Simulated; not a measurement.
Search for a first-order saddle point of C2H2ClF3, singlet.

The input file, in.yaml:

```yaml
crystal:
  periodic: [false, false, false]
  atoms:
    - {symbol: F, position_ang: [-1.460409, -0.930206, -0.422196]}
    - {symbol: C, position_ang: [0.326015, -0.201111, -0.597725]}
    - {symbol: H, position_ang: [0.711375, -1.213709, -0.733593]}
    - {symbol: Cl, position_ang: [0.232830, 0.774020, -1.962548]}
    - {symbol: C, position_ang: [0.167034, 0.354105, 0.709556]}
    - {symbol: F, position_ang: [0.855804, -0.241787, 1.690262]}
    - {symbol: F, position_ang: [0.213610, 1.678880, 0.836749]}
    - {symbol: H, position_ang: [-1.046459, -0.220291, 0.479594]}
basis:
  gaussian: {orbitals: def2-TZVP}
hamiltonian: {xc: pbe0, dispersion: d4}
saddle:
  f_tol: 0.01
  max_steps: 50
  order_check: false
  mode_guess:
    - [-0.2841, 0.0667, 0.3572]
    - [0.3277, 0.1810, 0.1213]
    - [-0.0510, 0.0250, 0.0241]
    - [-0.0291, 0.0039, -0.0013]
    - [0.3996, 0.0786, -0.1392]
    - [-0.0485, -0.0034, 0.0575]
    - [-0.0379, 0.0233, 0.0447]
    - [-0.2767, -0.3753, -0.4642]
```

An equivalent command:

```bash
dft run in.yaml --threads 4 --pin off --events-out ev --progress --plain
```

Output of the program:

```
Functional definition: PBE0
  name "PBE0"
  cite "Adamo & Barone, J. Chem. Phys. 110, 6158 (1999) doi:10.1063/1.478522"
  cite "Perdew, Burke & Ernzerhof, Phys. Rev. Lett. 77, 3865 (1996) doi:10.1103/PhysRevLett.77.3865"
  parent pbe
  parameter a = 0.25
  parameter kappa = 0.804
  parameter beta = 0.06672455060314922
  exchange = (1 - a)*pbe_x(kappa = kappa, mu = beta*pi^2/3) + a*exact_x
  correlation = pbe_c(beta = beta)
1184 factors; their error is unknown
mean field evaluation 1: about -22763.2953 eV, gradient 4.5e1 eV
mean field evaluation 2: about -22756.4705 eV, gradient 8.1e1 eV
mean field evaluation 4: about -22766.7274 eV, gradient 4.0e0 eV
mean field evaluation 8: about -22766.8182 eV, gradient 4.7e-1 eV
mean field evaluation 16: about -22766.8185 eV, gradient 1.6e-4 eV
mean field -22766.81848370 eV, -836.6651473720 hartree, gradient 3.4e-5 eV, S^2 0.000000; 0 other end points of the search recorded, 0 dependent functions left out
the calculation of the forces begins
reference -22766.81850495 eV, -836.6651481530 hartree; 29, 29 occupied and 175, 175 virtual orbitals, 1184 factors
these checks for a lower state are left out or cut short: stability, starts, cluster_reference, orbital_swaps, neighbouring_geometries, increment
1184 factors; their error is unknown
mean field -22766.81996752 eV, -836.6652019016 hartree, gradient 1.7e-6 eV, S^2 0.000000; 0 other end points of the search recorded, 0 dependent functions left out
the calculation of the forces begins
reference -22766.81998877 eV, -836.6652026826 hartree; 29, 29 occupied and 175, 175 virtual orbitals, 1184 factors
these checks for a lower state are left out or cut short: stability, starts, cluster_reference, orbital_swaps, neighbouring_geometries, increment
1184 factors; their error is unknown
mean field evaluation 32: about -22766.8173 eV, gradient 1.7e-6 eV
mean field -22766.81730327 eV, -836.6651039923 hartree, gradient 1.7e-6 eV, S^2 0.000000; 0 other end points of the search recorded, 0 dependent functions left out
the calculation of the forces begins
reference -22766.81732453 eV, -836.6651047735 hartree; 29, 29 occupied and 175, 175 virtual orbitals, 1184 factors
saddle step   1: F+E_penalty+E_count = -22766.95390153 eV  max|allowed force component| = 3.477e-1 eV/Å  curvature = -35.0245 eV/Å²  mode residual = 5.95e-1 eV/Å²  Δτ_max = 0.0000 Å  (1 rotations, 3 force calls, 81 SCF iters)  cluster: 3 rotations left out, max|force component along them| = 3.583e-7 eV/Å
saddle step   2: F+E_penalty+E_count = -22766.96153899 eV  max|allowed force component| = 2.401e-1 eV/Å  curvature = -33.8614 eV/Å²  mode residual = 8.40e-1 eV/Å²  Δτ_max = 0.0280 Å  (1 rotations, 3 force calls, 88 SCF iters)  cluster: 3 rotations left out, max|force component along them| = 2.498e-7 eV/Å
saddle step   3: F+E_penalty+E_count = -22766.96378124 eV  max|allowed force component| = 1.469e-1 eV/Å  curvature = -34.1096 eV/Å²  mode residual = 3.20e-1 eV/Å²  Δτ_max = 0.0115 Å  (1 rotations, 3 force calls, 89 SCF iters)  cluster: 3 rotations left out, max|force component along them| = 2.550e-7 eV/Å
saddle step   4: F+E_penalty+E_count = -22766.96465519 eV  max|allowed force component| = 1.335e-1 eV/Å  curvature = -34.0202 eV/Å²  mode residual = 2.38e-1 eV/Å²  Δτ_max = 0.0052 Å  (1 rotations, 3 force calls, 88 SCF iters)  cluster: 3 rotations left out, max|force component along them| = 2.501e-7 eV/Å
saddle step   5: F+E_penalty+E_count = -22766.96538169 eV  max|allowed force component| = 7.608e-2 eV/Å  curvature = -33.7804 eV/Å²  mode residual = 1.07e-1 eV/Å²  Δτ_max = 0.0073 Å  (1 rotations, 3 force calls, 88 SCF iters)  cluster: 3 rotations left out, max|force component along them| = 2.444e-7 eV/Å
saddle step   6: F+E_penalty+E_count = -22766.96556258 eV  max|allowed force component| = 2.221e-2 eV/Å  curvature = -33.6045 eV/Å²  mode residual = 1.11e-1 eV/Å²  Δτ_max = 0.0037 Å  (1 rotations, 3 force calls, 88 SCF iters)  cluster: 3 rotations left out, max|force component along them| = 2.432e-7 eV/Å
saddle step   7: F+E_penalty+E_count = -22766.96556802 eV  max|allowed force component| = 1.164e-2 eV/Å  curvature = -33.6268 eV/Å²  mode residual = 7.21e-2 eV/Å²  Δτ_max = 0.0032 Å  (1 rotations, 3 force calls, 89 SCF iters)  cluster: 3 rotations left out, max|force component along them| = 2.434e-7 eV/Å
saddle step   8: F+E_penalty+E_count = -22766.96558742 eV  max|allowed force component| = 1.221e-2 eV/Å  curvature = -33.6187 eV/Å²  mode residual = 5.98e-2 eV/Å²  Δτ_max = 0.0015 Å  (0 rotations, 2 force calls, 64 SCF iters)  cluster: 3 rotations left out, max|force component along them| = 2.436e-7 eV/Å
saddle step   9: F+E_penalty+E_count = -22766.96558946 eV  max|allowed force component| = 9.326e-3 eV/Å  curvature = -33.5075 eV/Å² (error put at 0.0301; -33.5373 at half of saddle.amplitude)  mode residual = 5.28e-2 eV/Å²  Δτ_max = 0.0002 Å  (0 rotations, 10 force calls, 271 SCF iters)  cluster: 3 rotations left out, max|force component along them| = 2.436e-7 eV/Å
Total energy: -22766.96561062 eV, -836.6705541866 hartree
Atom 0 at    -1.483896    -0.935201    -0.424974 Å, force    -0.001383     0.001407     0.002909 eV/Å
Atom 1 at     0.344347    -0.193250    -0.602526 Å, force     0.004422    -0.001949    -0.009326 eV/Å
Atom 2 at     0.701545    -1.205802    -0.730961 Å, force    -0.001159     0.001890     0.000566 eV/Å
Atom 3 at     0.239976     0.763446    -1.964071 Å, force     0.000366    -0.001443     0.001014 eV/Å
Atom 4 at     0.166492     0.350703     0.702052 Å, force    -0.001427     0.002226     0.007983 eV/Å
Atom 5 at     0.857519    -0.242298     1.686907 Å, force     0.001439    -0.000343     0.000383 eV/Å
Atom 6 at     0.198398     1.676001     0.845400 Å, force    -0.000092     0.001184    -0.000037 eV/Å
Atom 7 at    -1.024580    -0.213698     0.488272 Å, force    -0.002165    -0.002970    -0.003492 eV/Å
Dipole moment:     0.454221     0.057678    -0.284461 e Å

[the SCF lines of later steps are left out]
```

Hardware: 4 CPU threads, shared host. Wall time about 75 s.
